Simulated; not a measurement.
# NO+ (triplet): correlated methods under varied settings at distance N1–O2 = 1.127 Å, part 2 of 2

Gaussian basis; the settings change from run to run. Earlier steps stand in the parts before.

### 7 CASCI(10,7)/def2-SVP

in.yaml reads:

```yaml
crystal:
  periodic: [false, false, false]
  atoms:
    - {symbol: N, position_ang: [0.000000, 0.000000, 0.000000]}
    - {symbol: O, position_ang: [0.000000, 0.000000, 1.127000]}
basis:
  gaussian: {orbitals: def2-SVP}
total_charge: 1
magnetization: {spin_polarized: false, initial_magnetization: 2}
correlation: {active_space: {window: {electrons: 10, orbitals: 7}, fixed_orbitals: true, states: [{multiplicity: 3, weights: [1, 1, 1]}, {multiplicity: 5, weights: [1]}], root: 0}}
```

Command:

```bash
$ dft run in.yaml --threads 1 --pin off --events-out ev --progress --plain --max-ram 2393MiB
```

The program printed:

```text
Functional definition: HF
  name "HF"
  cite "Fock, Z. Phys. 61, 126 (1930) doi:10.1007/BF01340294"
  parent pbe
  exchange = exact_x
  correlation = 0
464 factors; integrals over basis functions are off by at most 1.3e-7 eV
mean field evaluation 1: about -3495.1294 eV, gradient 3.4e1 eV
mean field evaluation 2: about -3495.1332 eV, gradient 3.4e1 eV
mean field evaluation 4: about -3497.6058 eV, gradient 5.5e0 eV
mean field evaluation 8: about -3498.0221 eV, gradient 5.4e-1 eV
mean field evaluation 16: about -3494.9237 eV, gradient 4.2e1 eV
mean field evaluation 32: about -3497.6756 eV, gradient 2.3e0 eV
mean field evaluation 64: about -3497.4098 eV, gradient 1.8e1 eV
mean field evaluation 96: about -3497.7466 eV, gradient 4.1e-3 eV
mean field -3498.82939402 eV, -128.5796086386 hartree, gradient 4.9e-7 eV, S^2 2.000000; 11 other end points of the search recorded, 0 dependent functions left out
reference -3498.82939402 eV, -128.5796086386 hartree; 8, 6 occupied and 20, 22 virtual orbitals, 464 factors
state -3500.00798564 eV, -128.6229210815 hartree
state -3499.91194036 eV, -128.6193914825 hartree
state -3499.62902312 eV, -128.6089944659 hartree
state -3494.25135079 eV, -128.4113686530 hartree
Total energy: -3500.00798564 eV, -128.6229210815 hartree
```

It took 0.48 s on 1 thread of AMD EPYC 7B13, shared host.

From the report: 113 determinants; active occupations (of the averaged states) 2.00, 1.98, 1.89, 1.52, 1.27, 0.74, 0.61.

### 8 CCSDT on UHF/6-31G

in.yaml reads:

```yaml
crystal:
  periodic: [false, false, false]
  atoms:
    - {symbol: N, position_ang: [0.000000, 0.000000, 0.000000]}
    - {symbol: O, position_ang: [0.000000, 0.000000, 1.127000]}
basis:
  gaussian: {orbitals: 6-31G}
total_charge: 1
magnetization: {spin_polarized: true, initial_magnetization: 2}
correlation: {method: ccsdt, electrons: all}
```

The command is unchanged.

The program printed:

```text
Functional definition: HF
  name "HF"
  cite "Fock, Z. Phys. 61, 126 (1930) doi:10.1007/BF01340294"
  parent pbe
  exchange = exact_x
  correlation = 0
339 factors; integrals over basis functions are off by at most 5.2e-8 eV
mean field evaluation 1: about -3496.2192 eV, gradient 2.6e1 eV
mean field evaluation 2: about -3496.2532 eV, gradient 2.6e1 eV
mean field evaluation 4: about -3498.7682 eV, gradient 2.6e0 eV
mean field evaluation 8: about -3498.8595 eV, gradient 1.5e0 eV
mean field evaluation 16: about -3499.7162 eV, gradient 4.8e-4 eV
mean field evaluation 32: about -3499.3215 eV, gradient 3.1e0 eV
mean field evaluation 64: about -3499.6110 eV, gradient 1.5e-5 eV
mean field evaluation 96: about -3499.2900 eV, gradient 8.6e0 eV
mean field evaluation 128: about -3488.8990 eV, gradient 8.4e-2 eV
mean field evaluation 160: about -3487.4229 eV, gradient 1.0e-2 eV
mean field evaluation 192: about -3499.6110 eV, gradient 7.8e-4 eV
mean field evaluation 224: about -3499.7140 eV, gradient 4.4e-1 eV
mean field evaluation 256: about -3487.4229 eV, gradient 1.9e-3 eV
mean field evaluation 288: about -3492.2082 eV, gradient 1.1e1 eV
mean field evaluation 320: about -3496.5762 eV, gradient 5.6e0 eV
mean field evaluation 352: about -3499.5165 eV, gradient 4.7e0 eV
mean field evaluation 384: about -3498.6204 eV, gradient 3.6e-3 eV
mean field evaluation 416: about -3498.6200 eV, gradient 9.6e-2 eV
mean field evaluation 448: about -3498.4676 eV, gradient 2.0e0 eV
mean field evaluation 480: about -3499.4891 eV, gradient 3.1e0 eV
mean field -3499.71624890 eV, -128.6121999541 hartree, gradient 5.7e-6 eV, S^2 2.449452; 10 other end points of the search recorded, 0 dependent functions left out
determinant -3499.71624890 eV, -128.6121999541 hartree, with singles and doubles -3505.22565915 eV, -128.8146670463 hartree
determinant -3499.61104881 eV, -128.6083339223 hartree, with singles and doubles -3504.39157945 eV, -128.7840151829 hartree
determinant -3498.62039206 eV, -128.5719279580 hartree, with singles and doubles -3503.22141931 eV, -128.7410125909 hartree
reference -3499.71624890 eV, -128.6121999541 hartree; 8, 6 occupied and 10, 12 virtual orbitals, 339 factors
second order -4.27806839 eV of doubles, -0.00000000 eV of singles
cycle   1  -4.35908836 eV  change   -8.1e-2 eV  update   1.1e-1
cycle   2  -4.88282067 eV  change   -5.2e-1 eV  update   6.3e-2
cycle   3  -5.47309152 eV  change   -5.9e-1 eV  update   5.6e-2
cycle   4  -5.62301676 eV  change   -1.5e-1 eV  update   2.7e-2
cycle   5  -5.65446540 eV  change   -3.1e-2 eV  update   1.6e-2
cycle   6  -5.70653706 eV  change   -5.2e-2 eV  update   7.5e-3
cycle   7  -5.70290344 eV  change    3.6e-3 eV  update   4.8e-3
cycle   8  -5.70740133 eV  change   -4.5e-3 eV  update   2.3e-3
cycle   9  -5.71510647 eV  change   -7.7e-3 eV  update   1.3e-3
cycle  10  -5.71147133 eV  change    3.6e-3 eV  update   8.5e-4
cycle  11  -5.71416661 eV  change   -2.7e-3 eV  update   4.8e-4
cycle  12  -5.71389693 eV  change    2.7e-4 eV  update   2.2e-4
cycle  13  -5.71378201 eV  change    1.1e-4 eV  update   1.0e-4
cycle  14  -5.71374990 eV  change    3.2e-5 eV  update   5.8e-5
cycle  15  -5.71373760 eV  change    1.2e-5 eV  update   3.6e-5
cycle  16  -5.71374560 eV  change   -8.0e-6 eV  update   1.6e-5
cycle  17  -5.71376003 eV  change   -1.4e-5 eV  update   7.7e-6
cycle  18  -5.71376120 eV  change   -1.2e-6 eV  update   4.4e-6
cycle  19  -5.71376746 eV  change   -6.3e-6 eV  update   2.6e-6
cycle  20  -5.71376935 eV  change   -1.9e-6 eV  update   1.1e-6
cycle  21  -5.71376847 eV  change    8.8e-7 eV  update   5.1e-7
Total energy: -3505.43001737 eV, -128.8221770724 hartree
```

It took 3 s on 1 thread of AMD EPYC 7B13, shared host.

From the report: ⟨S²⟩ of the determinant 2.449 (pure triplet: 2.00); correlation -5.7138 eV; T1 0.074; largest double amplitude 0.18.

### 9 CISD/x2c-TZVPPall

in.yaml reads:

```yaml
crystal:
  periodic: [false, false, false]
  atoms:
    - {symbol: N, position_ang: [0.000000, 0.000000, 0.000000]}
    - {symbol: O, position_ang: [0.000000, 0.000000, 1.127000]}
basis:
  gaussian: {orbitals: x2c-TZVPPall}
total_charge: 1
magnetization: {spin_polarized: false, initial_magnetization: 2}
correlation: {active_space: {ras: {orbitals: [6, 2, 54], electrons: 14, max_holes: 2, max_particles: 2}, fixed_orbitals: true}}
```

Same command.

The program printed:

```text
Functional definition: HF
  name "HF"
  cite "Fock, Z. Phys. 61, 126 (1930) doi:10.1007/BF01340294"
  parent pbe
  exchange = exact_x
  correlation = 0
404 factors; integrals over basis functions are off by at most 1.1e-3 eV
mean field evaluation 1: about -3501.8483 eV, gradient 3.5e1 eV
mean field evaluation 2: about -3501.8527 eV, gradient 3.5e1 eV
mean field evaluation 4: about -3504.2726 eV, gradient 5.9e0 eV
mean field evaluation 8: about -3504.6657 eV, gradient 8.3e-1 eV
mean field evaluation 16: about -3504.6757 eV, gradient 2.3e-6 eV
mean field evaluation 32: about -3504.5819 eV, gradient 2.8e-6 eV
mean field evaluation 64: about -3505.6605 eV, gradient 6.7e-4 eV
mean field evaluation 96: about -3504.6409 eV, gradient 3.0e0 eV
mean field -3505.66045998 eV, -128.8306456822 hartree, gradient 9.8e-7 eV, S^2 2.000000; 11 other end points of the search recorded, 0 dependent functions left out
reference -3505.66045998 eV, -128.8306456822 hartree; 8, 6 occupied and 54, 56 virtual orbitals, 404 factors
state -3515.30391081 eV, -129.1850359638 hartree
Total energy: -3515.30391081 eV, -129.1850359638 hartree
Relativity: scalar
```

It took 9.5 s on 1 thread of AMD EPYC 7B13, shared host.

From the report: 251,708 determinants.

### 10 NEVPT2(6,6)/STO-3G

in.yaml reads:

```yaml
crystal:
  periodic: [false, false, false]
  atoms:
    - {symbol: N, position_ang: [0.000000, 0.000000, 0.000000]}
    - {symbol: O, position_ang: [0.000000, 0.000000, 1.127000]}
basis:
  gaussian: {orbitals: STO-3G}
total_charge: 1
magnetization: {spin_polarized: false, initial_magnetization: 2}
correlation: {method: sc_nevpt2, electrons: valence, active_space: {window: {electrons: 6, orbitals: 6}, states: [{multiplicity: 3, weights: [0.5, 0.5]}]}}
output: {forces: true}
```

The command is unchanged.

The program printed:

```text
Functional definition: HF
  name "HF"
  cite "Fock, Z. Phys. 61, 126 (1930) doi:10.1007/BF01340294"
  parent pbe
  exchange = exact_x
  correlation = 0
149 factors; integrals over basis functions are off by at most 4.2e-8 eV
mean field evaluation 1: about -3454.0157 eV, gradient 2.1e1 eV
mean field evaluation 2: about -3454.0758 eV, gradient 2.1e1 eV
mean field evaluation 4: about -3455.5189 eV, gradient 2.7e0 eV
mean field evaluation 8: about -3455.6947 eV, gradient 5.3e-1 eV
mean field evaluation 16: about -3455.7008 eV, gradient 1.1e-6 eV
mean field evaluation 32: about -3454.9276 eV, gradient 1.3e0 eV
mean field evaluation 64: about -3455.7008 eV, gradient 5.6e-2 eV
mean field evaluation 96: about -3454.9447 eV, gradient 8.4e-2 eV
mean field -3456.06244281 eV, -127.0079521699 hartree, gradient 1.2e-6 eV, S^2 2.000000; 10 other end points of the search recorded, 0 dependent functions left out
reference -3456.06244281 eV, -127.0079521699 hartree; 8, 6 occupied and 2, 4 virtual orbitals, 149 factors
state -3458.50412155 eV, -127.0976822086 hartree
state -3458.25598668 eV, -127.0885634205 hartree
state -3458.50412155 eV, -127.0976822086 hartree; corrected -3459.07660151 eV, -127.1187204591 hartree
state -3458.25598668 eV, -127.0885634205 hartree; corrected -3459.34660074 eV, -127.1286427480 hartree
the calculation of the forces begins
Total energy: -3459.21160113 eV, -127.1236816035 hartree
Atom 0 at     0.000000     0.000000     0.000000 Å, force     0.000000     0.000000   -27.014321 eV/Å
Atom 1 at     0.000000     0.000000     1.127000 Å, force    -0.000000    -0.000000    27.014321 eV/Å
Dipole moment:    -0.000000    -0.000000    -0.104761 e Å
```

Run time: 0.48 s. Hardware: 1 thread of AMD EPYC 7B13, shared host.

From the report: 112 determinants; active occupations (of the averaged states) 1.72, 1.67, 1.48, 0.79, 0.33, 0.01.

### 11 The runs in one table

Where basis and cores are those of an earlier FCI/6-31G run (-3505.4316 eV), and the records show the same count of frozen orbitals and kind of state, the miss against it is given; a blank cell means that this couldn't be shown. † marks a result that the program doubts.

| level | correlated | functions | energy (eV) | from FCI (meV) | time |
| --- | --- | --- | --- | --- | --- |
| CISD/6-31G | outside noble gas | 18 | -3504.2304 |  | 0.79 s |
| CASSCF(4,5)/6-31G (mean of several states) |  | 18 | -3500.3736 |  | 1.2 s |
| NEVPT2(10,6)/6-31G † | outside noble gas | 18 | -3504.6734 | 758.2 | 0.42 s |
| CCSD(T) on ROHF/def2-SVP | outside noble gas | 28 | -3507.0850 |  | 2.6 s |
| MP2 on UHF/6-31G | outside noble gas | 18 | -3503.9420 | 1489.6 | 0.45 s |
| CASCI(10,7)/def2-SVP (lowest root of an average) |  | 28 | -3500.0080 |  | 0.48 s |
| CCSDT on UHF/6-31G | all | 18 | -3505.4300 |  | 3 s |
| CISD/x2c-TZVPPall | all | 62 | -3515.3039 |  | 9.5 s |
| NEVPT2(6,6)/STO-3G (mean of several states) | valence | 10 | -3459.2116 |  | 0.48 s |

### 12 Results

This closing draws on all 2 parts.

| quantity | value |
| --- | --- |
| runs | 9 |
| quickest | NEVPT2(10,6)/6-31G †, 0.42 s |
| slowest | CISD/x2c-TZVPPall, 9.5 s |

In words: Total energies in different bases, with other cores or another treatment of relativity can't be set against each other. CISD/x2c-TZVPPall took 23 times as long as NEVPT2(10,6)/6-31G †; the jobs differ in more than the method. Among the correlated runs with a miss given, it spans +758 to +1490 meV.
